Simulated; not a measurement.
**SiH₂O (triplet): PBE0, B3LYP, r2SCANh over a scan of the distance O1–H3 along a hydrogen transfer, cc-pVDZ**

How well do these functionals follow the top wave-function level for SiH₂O (triplet) over a scan of the distance O1–H3 along a hydrogen transfer?

Computed with an electronic-structure code, Gaussian basis. Level: cc-pVDZ, all electrons in the functionals.

Plan: PBE0, B3LYP, r2SCANh, at 0.892 Å; 0.960 Å; 1.054 Å; 1.149 Å; 1.244 Å; 1.339 Å; 1.434 Å; 1.529 Å; 1.624 Å.

16 further runs of the same task are left out: 8 for a known fault of the program, 8 that didn't finish.

### Step 1. The geometry

The geometry derives from fragments relaxed apart (PBE0/def2-TZVP) and kept rigid, so it is no stationary point. A hydrogen atom is moved between rigid fragments.

4 atoms, charge 0, spin multiplicity 3.

Atoms are counted from 1 here; the program's logs count them from 0.

Bond lengths: O1–H2 0.960 Å, O1–H3 0.960 Å. Angles: H2–O1–H3 105.1°.

As a file:

```xyz
4
charge 0, multiplicity 3
O    -0.9436   -0.2316    0.0000
H    -1.1929    0.6949    0.0000
H     0.0160   -0.2316    0.0000
Si    2.1204   -0.2316    0.0000
```

No dispersion term is added. B3LYP takes the VWN-RPA correlation.

The geometry shown and the zero of energy belong to the point 0.960 Å. The yardstick, UCCSDT(Q), and other wave-function levels (R restricted, U unrestricted, valence and pair active spaces) come from earlier runs.

### Step 2. PBE0, 0.892 Å

in.yaml reads:

```yaml
crystal:
  periodic: [false, false, false]
  atoms:
    - {symbol: O, position_ang: [-0.926673, -0.231644, 0.000000]}
    - {symbol: H, position_ang: [-1.175982, 0.694932, 0.000000]}
    - {symbol: H, position_ang: [-0.034673, -0.231644, 0.000000]}
    - {symbol: Si, position_ang: [2.137327, -0.231644, 0.000000]}
basis:
  gaussian: {orbitals: cc-pVDZ}
magnetization: {spin_polarized: true, initial_magnetization: 2}
hamiltonian: {xc: {name: PBE0}}
output: {orbitals: {seedname: orbitals}}
```

Started as:

```console
> dft run in.yaml --threads 1 --pin off --events-out ev --progress --plain --max-ram 2393MiB
```

Log (excerpt; [...] marks lines left out):

```text
Functional definition: PBE0
  name "PBE0"
  cite "Adamo & Barone, J. Chem. Phys. 110, 6158 (1999) doi:10.1063/1.478522"
  cite "Perdew, Burke & Ernzerhof, Phys. Rev. Lett. 77, 3865 (1996) doi:10.1103/PhysRevLett.77.3865"
  parent pbe
[...]
400 factors; integrals over basis functions are off by at most 1.5e-3 eV
[...]
mean field -9947.85152016 eV, -365.5768004700 hartree, gradient 7.4e-6 eV, S^2 2.004510; 2 other end points of the search recorded, 0 dependent functions left out
reference -9947.85154038 eV, -365.5768012129 hartree; 13, 11 occupied and 29, 31 virtual orbitals, 400 factors
Total energy: -9947.85154038 eV, -365.5768012129 hartree
```

Run time: 2.7 s. Hardware: 1 thread of Arm Neoverse V1, shared host.

From the report: ⟨S²⟩ of the determinant 2.005 (pure triplet: 2.00).

### Step 3. PBE0, 0.960 Å

in.yaml reads:

```yaml
crystal:
  periodic: [false, false, false]
  atoms:
    - {symbol: O, position_ang: [-0.943555, -0.231644, 0.000000]}
    - {symbol: H, position_ang: [-1.192864, 0.694932, 0.000000]}
    - {symbol: H, position_ang: [0.015974, -0.231644, 0.000000]}
    - {symbol: Si, position_ang: [2.120445, -0.231644, 0.000000]}
basis:
  gaussian: {orbitals: cc-pVDZ}
magnetization: {spin_polarized: true, initial_magnetization: 2}
hamiltonian: {xc: {name: PBE0}}
output: {orbitals: {seedname: orbitals}}
```

The command is unchanged.

Log (excerpt; [...] marks lines left out):

```text
Functional definition: PBE0
  name "PBE0"
  cite "Adamo & Barone, J. Chem. Phys. 110, 6158 (1999) doi:10.1063/1.478522"
  cite "Perdew, Burke & Ernzerhof, Phys. Rev. Lett. 77, 3865 (1996) doi:10.1103/PhysRevLett.77.3865"
  parent pbe
[...]
401 factors; integrals over basis functions are off by at most 1.4e-3 eV
[...]
mean field -9948.02053868 eV, -365.5830117861 hartree, gradient 7.2e-6 eV, S^2 2.004652; 2 other end points of the search recorded, 0 dependent functions left out
reference -9948.02055894 eV, -365.5830125307 hartree; 13, 11 occupied and 29, 31 virtual orbitals, 401 factors
Total energy: -9948.02055894 eV, -365.5830125307 hartree
```

It took 2.4 s on 1 thread of Arm Neoverse V1, shared host.

From the report: ⟨S²⟩ of the determinant 2.005 (pure triplet: 2.00).

The fields below are evaluated on a grid from the run's orbitals.

Frontier orbitals at PBE0/cc-pVDZ (alpha spin), with the share of their density that lies nearest to each atom:

```csv
orbital,energy (eV),lies on
HOMO,-5.89,Si4 73 %; H3 18 %; O1 8 %
LUMO,-3.65,Si4 92 %; H3 6 %
```

ELF in a plane through or near 4 of the atoms.

Values, 10 rows by 14 columns:
```
0.00 0.00 0.01 0.01 0.00 0.00 0.00 0.00 0.00 0.00 0.00 0.00 0.00 0.00
0.00 0.00 0.07 0.18 0.22 0.11 0.01 0.00 0.00 0.00 0.00 0.00 0.00 0.00
0.00 0.20 0.60 0.76 0.80 0.60 0.01 0.04 0.37 0.32 0.01 0.00 0.00 0.00
0.05 0.53 0.86 0.93 0.93 0.77 0.06 0.33 0.84 0.79 0.15 0.00 0.00 0.00
0.19 0.75 0.94 0.48 0.20 0.83 0.42 0.89 0.19 0.75 0.09 0.00 0.00 0.00
0.23 0.80 0.94 0.17 0.84 0.72 0.38 0.79 0.80 0.86 0.24 0.00 0.00 0.00
0.16 0.72 0.93 0.78 0.40 0.91 0.20 0.07 0.89 0.93 0.65 0.00 0.00 0.00
0.05 0.51 0.86 0.93 0.93 0.89 0.44 0.00 0.41 0.77 0.24 0.00 0.00 0.00
0.00 0.18 0.58 0.75 0.79 0.68 0.32 0.00 0.00 0.02 0.00 0.00 0.00 0.00
0.00 0.00 0.05 0.17 0.20 0.12 0.01 0.00 0.00 0.00 0.00 0.00 0.00 0.00
```
The map spans 9.5 Å across and 6.2 Å up, centred on the molecule. Atoms in the plane (x, y in Å): O1 (0.9, 0.4), H2 (1.3, -0.5), H3 (-0.1, 0.2), Si4 (-2.1, -0.1).

On the surface of density 0.002 e/bohr³ the electrostatic potential runs from -1.91 V near O1 to 2.45 V near Si4.

The spin density lies nearest to Si4 84 %; H3 12 %.

### Step 4. PBE0, 1.054 Å

in.yaml reads:

```yaml
crystal:
  periodic: [false, false, false]
  atoms:
    - {symbol: O, position_ang: [-0.967173, -0.231644, 0.000000]}
    - {symbol: H, position_ang: [-1.216482, 0.694932, 0.000000]}
    - {symbol: H, position_ang: [0.086827, -0.231644, 0.000000]}
    - {symbol: Si, position_ang: [2.096827, -0.231644, 0.000000]}
basis:
  gaussian: {orbitals: cc-pVDZ}
magnetization: {spin_polarized: true, initial_magnetization: 2}
hamiltonian: {xc: {name: PBE0}}
output: {orbitals: {seedname: orbitals}}
```

Launched as before.

Log (excerpt; [...] marks lines left out):

```text
Functional definition: PBE0
  name "PBE0"
  cite "Adamo & Barone, J. Chem. Phys. 110, 6158 (1999) doi:10.1063/1.478522"
  cite "Perdew, Burke & Ernzerhof, Phys. Rev. Lett. 77, 3865 (1996) doi:10.1103/PhysRevLett.77.3865"
  parent pbe
[...]
401 factors; integrals over basis functions are off by at most 1.5e-3 eV
[...]
mean field -9947.89048948 eV, -365.5782325660 hartree, gradient 9.1e-6 eV, S^2 2.005211; 2 other end points of the search recorded, 0 dependent functions left out
reference -9947.89050982 eV, -365.5782333136 hartree; 13, 11 occupied and 29, 31 virtual orbitals, 401 factors
Total energy: -9947.89050982 eV, -365.5782333136 hartree
```

It took 2.3 s on 1 thread of Arm Neoverse V1, shared host.

From the report: ⟨S²⟩ of the determinant 2.005 (pure triplet: 2.00).

From 0.960 Å: +0.130 eV.

### Step 5. PBE0, 1.149 Å

in.yaml reads:

```yaml
crystal:
  periodic: [false, false, false]
  atoms:
    - {symbol: O, position_ang: [-0.990923, -0.231644, 0.000000]}
    - {symbol: H, position_ang: [-1.240232, 0.694932, 0.000000]}
    - {symbol: H, position_ang: [0.158077, -0.231644, 0.000000]}
    - {symbol: Si, position_ang: [2.073077, -0.231644, 0.000000]}
basis:
  gaussian: {orbitals: cc-pVDZ}
magnetization: {spin_polarized: true, initial_magnetization: 2}
hamiltonian: {xc: {name: PBE0}}
output: {forces: true, orbitals: {seedname: orbitals}}
```

The command is unchanged.

Log:

```text
Functional definition: PBE0
  name "PBE0"
  cite "Adamo & Barone, J. Chem. Phys. 110, 6158 (1999) doi:10.1063/1.478522"
  cite "Perdew, Burke & Ernzerhof, Phys. Rev. Lett. 77, 3865 (1996) doi:10.1103/PhysRevLett.77.3865"
  parent pbe
  parameter a = 0.25
  parameter kappa = 0.804
  parameter beta = 0.06672455060314922
  exchange = (1 - a)*pbe_x(kappa = kappa, mu = beta*pi^2/3) + a*exact_x
  correlation = pbe_c(beta = beta)
401 factors; integrals over basis functions are off by at most 1.6e-3 eV
mean field evaluation 1: about -9942.9808 eV, gradient 3.4e1 eV
mean field evaluation 2: about -9860.1556 eV, gradient 1.1e2 eV
mean field evaluation 4: about -9947.4649 eV, gradient 2.4e0 eV
mean field evaluation 8: about -9947.5603 eV, gradient 2.0e-1 eV
mean field evaluation 16: about -9947.5608 eV, gradient 1.6e-4 eV
mean field evaluation 32: about -9947.3731 eV, gradient 3.1e0 eV
mean field -9947.56082891 eV, -365.5661177636 hartree, gradient 3.1e-6 eV, S^2 2.006748; 2 other end points of the search recorded, 0 dependent functions left out
the calculation of the forces begins
reference -9947.56084934 eV, -365.5661185145 hartree; 13, 11 occupied and 29, 31 virtual orbitals, 401 factors
Total energy: -9947.56084934 eV, -365.5661185145 hartree
Atom 0 at    -0.990923    -0.231644     0.000000 Å, force     3.098888    -0.783311     0.000000 eV/Å
Atom 1 at    -1.240232     0.694932     0.000000 Å, force     0.233590     0.532125     0.000000 eV/Å
Atom 2 at     0.158077    -0.231644     0.000000 Å, force    -3.892299     0.219597    -0.000000 eV/Å
Atom 3 at     2.073077    -0.231644     0.000000 Å, force     0.559821     0.031588     0.000000 eV/Å
Dipole moment:     0.362334     0.290124     0.000000 e Å
```

It took 2.5 s on 1 thread of Arm Neoverse V1, shared host.

From the report: ⟨S²⟩ of the determinant 2.007 (pure triplet: 2.00).

From 0.960 Å: +0.460 eV.

### Step 6. PBE0, 1.244 Å

in.yaml reads:

```yaml
crystal:
  periodic: [false, false, false]
  atoms:
    - {symbol: O, position_ang: [-1.014673, -0.231644, 0.000000]}
    - {symbol: H, position_ang: [-1.263982, 0.694932, 0.000000]}
    - {symbol: H, position_ang: [0.229327, -0.231644, 0.000000]}
    - {symbol: Si, position_ang: [2.049327, -0.231644, 0.000000]}
basis:
  gaussian: {orbitals: cc-pVDZ}
magnetization: {spin_polarized: true, initial_magnetization: 2}
hamiltonian: {xc: {name: PBE0}}
output: {orbitals: {seedname: orbitals}}
```

Same command.

Log (excerpt; [...] marks lines left out):

```text
Functional definition: PBE0
  name "PBE0"
  cite "Adamo & Barone, J. Chem. Phys. 110, 6158 (1999) doi:10.1063/1.478522"
  cite "Perdew, Burke & Ernzerhof, Phys. Rev. Lett. 77, 3865 (1996) doi:10.1103/PhysRevLett.77.3865"
  parent pbe
[...]
404 factors; integrals over basis functions are off by at most 1.5e-3 eV
[...]
mean field -9947.19140220 eV, -365.5525415823 hartree, gradient 5.7e-6 eV, S^2 2.009857; 2 other end points of the search recorded, 0 dependent functions left out
reference -9947.19142269 eV, -365.5525423355 hartree; 13, 11 occupied and 29, 31 virtual orbitals, 404 factors
Total energy: -9947.19142269 eV, -365.5525423355 hartree
```

It took 2.2 s on 1 thread of Arm Neoverse V1, shared host.

From the report: ⟨S²⟩ of the determinant 2.010 (pure triplet: 2.00).

From 0.960 Å: +0.829 eV.

### Step 7. PBE0, 1.339 Å

in.yaml reads:

```yaml
crystal:
  periodic: [false, false, false]
  atoms:
    - {symbol: O, position_ang: [-1.038423, -0.231644, 0.000000]}
    - {symbol: H, position_ang: [-1.287732, 0.694932, 0.000000]}
    - {symbol: H, position_ang: [0.300577, -0.231644, 0.000000]}
    - {symbol: Si, position_ang: [2.025577, -0.231644, 0.000000]}
basis:
  gaussian: {orbitals: cc-pVDZ}
magnetization: {spin_polarized: true, initial_magnetization: 2}
hamiltonian: {xc: {name: PBE0}}
output: {forces: true, orbitals: {seedname: orbitals}}
```

Launched as before.

Log:

```text
Functional definition: PBE0
  name "PBE0"
  cite "Adamo & Barone, J. Chem. Phys. 110, 6158 (1999) doi:10.1063/1.478522"
  cite "Perdew, Burke & Ernzerhof, Phys. Rev. Lett. 77, 3865 (1996) doi:10.1103/PhysRevLett.77.3865"
  parent pbe
  parameter a = 0.25
  parameter kappa = 0.804
  parameter beta = 0.06672455060314922
  exchange = (1 - a)*pbe_x(kappa = kappa, mu = beta*pi^2/3) + a*exact_x
  correlation = pbe_c(beta = beta)
402 factors; integrals over basis functions are off by at most 1.5e-3 eV
mean field evaluation 1: about -9941.2840 eV, gradient 3.6e1 eV
mean field evaluation 2: about -9814.8083 eV, gradient 1.2e2 eV
mean field evaluation 4: about -9946.6955 eV, gradient 3.6e0 eV
mean field evaluation 8: about -9946.8687 eV, gradient 6.1e-1 eV
mean field evaluation 16: about -9946.8730 eV, gradient 2.2e-4 eV
mean field evaluation 32: about -9946.8068 eV, gradient 1.7e0 eV
mean field -9946.87303392 eV, -365.5408417638 hartree, gradient 6.9e-6 eV, S^2 2.013423; 2 other end points of the search recorded, 0 dependent functions left out
the calculation of the forces begins
reference -9946.87305439 eV, -365.5408425163 hartree; 13, 11 occupied and 29, 31 virtual orbitals, 402 factors
Total energy: -9946.87305439 eV, -365.5408425163 hartree
Atom 0 at    -1.038423    -0.231644     0.000000 Å, force     2.386406    -0.982663     0.000000 eV/Å
Atom 1 at    -1.287732     0.694932     0.000000 Å, force     0.219829     0.741059     0.000000 eV/Å
Atom 2 at     0.300577    -0.231644     0.000000 Å, force    -2.927201     0.203962     0.000000 eV/Å
Atom 3 at     2.025577    -0.231644     0.000000 Å, force     0.320967     0.037642    -0.000000 eV/Å
Dipole moment:     0.385883     0.287323    -0.000000 e Å
```

Run time: 2.5 s. Hardware: 1 thread of Arm Neoverse V1, shared host.

From the report: ⟨S²⟩ of the determinant 2.013 (pure triplet: 2.00).

From 0.960 Å: +1.148 eV.

### Step 8. PBE0, 1.434 Å

in.yaml reads:

```yaml
crystal:
  periodic: [false, false, false]
  atoms:
    - {symbol: O, position_ang: [-1.062173, -0.231644, 0.000000]}
    - {symbol: H, position_ang: [-1.311482, 0.694932, 0.000000]}
    - {symbol: H, position_ang: [0.371827, -0.231644, 0.000000]}
    - {symbol: Si, position_ang: [2.001827, -0.231644, 0.000000]}
basis:
  gaussian: {orbitals: cc-pVDZ}
magnetization: {spin_polarized: true, initial_magnetization: 2}
hamiltonian: {xc: {name: PBE0}}
output: {orbitals: {seedname: orbitals}}
```

Same command.

Log (excerpt; [...] marks lines left out):

```text
Functional definition: PBE0
  name "PBE0"
  cite "Adamo & Barone, J. Chem. Phys. 110, 6158 (1999) doi:10.1063/1.478522"
  cite "Perdew, Burke & Ernzerhof, Phys. Rev. Lett. 77, 3865 (1996) doi:10.1103/PhysRevLett.77.3865"
  parent pbe
[...]
402 factors; integrals over basis functions are off by at most 1.5e-3 eV
[...]
mean field -9946.63303341 eV, -365.5320219079 hartree, gradient 3.7e-6 eV, S^2 2.014370; 3 other end points of the search recorded, 0 dependent functions left out
reference -9946.63305377 eV, -365.5320226561 hartree; 13, 11 occupied and 29, 31 virtual orbitals, 402 factors
Total energy: -9946.63305377 eV, -365.5320226561 hartree
```

It took 2.4 s on 1 thread of Arm Neoverse V1, shared host.

From the report: ⟨S²⟩ of the determinant 2.014 (pure triplet: 2.00).

From 0.960 Å: +1.388 eV.

### Step 9. PBE0, 1.529 Å

in.yaml reads:

```yaml
crystal:
  periodic: [false, false, false]
  atoms:
    - {symbol: O, position_ang: [-1.085923, -0.231644, 0.000000]}
    - {symbol: H, position_ang: [-1.335232, 0.694932, 0.000000]}
    - {symbol: H, position_ang: [0.443077, -0.231644, 0.000000]}
    - {symbol: Si, position_ang: [1.978077, -0.231644, 0.000000]}
basis:
  gaussian: {orbitals: cc-pVDZ}
magnetization: {spin_polarized: true, initial_magnetization: 2}
hamiltonian: {xc: {name: PBE0}}
output: {orbitals: {seedname: orbitals}}
```

Launched as before.

Log (excerpt; [...] marks lines left out):

```text
Functional definition: PBE0
  name "PBE0"
  cite "Adamo & Barone, J. Chem. Phys. 110, 6158 (1999) doi:10.1063/1.478522"
  cite "Perdew, Burke & Ernzerhof, Phys. Rev. Lett. 77, 3865 (1996) doi:10.1103/PhysRevLett.77.3865"
  parent pbe
[...]
401 factors; integrals over basis functions are off by at most 1.5e-3 eV
[...]
mean field -9946.43441394 eV, -365.5247227770 hartree, gradient 7.2e-6 eV, S^2 2.012341; 3 other end points of the search recorded, 0 dependent functions left out
reference -9946.43443414 eV, -365.5247235192 hartree; 13, 11 occupied and 29, 31 virtual orbitals, 401 factors
Total energy: -9946.43443414 eV, -365.5247235192 hartree
```

Run time: 2.2 s. Hardware: 1 thread of Arm Neoverse V1, shared host.

From the report: ⟨S²⟩ of the determinant 2.012 (pure triplet: 2.00).

From 0.960 Å: +1.586 eV.

[end of part 1 of 3]
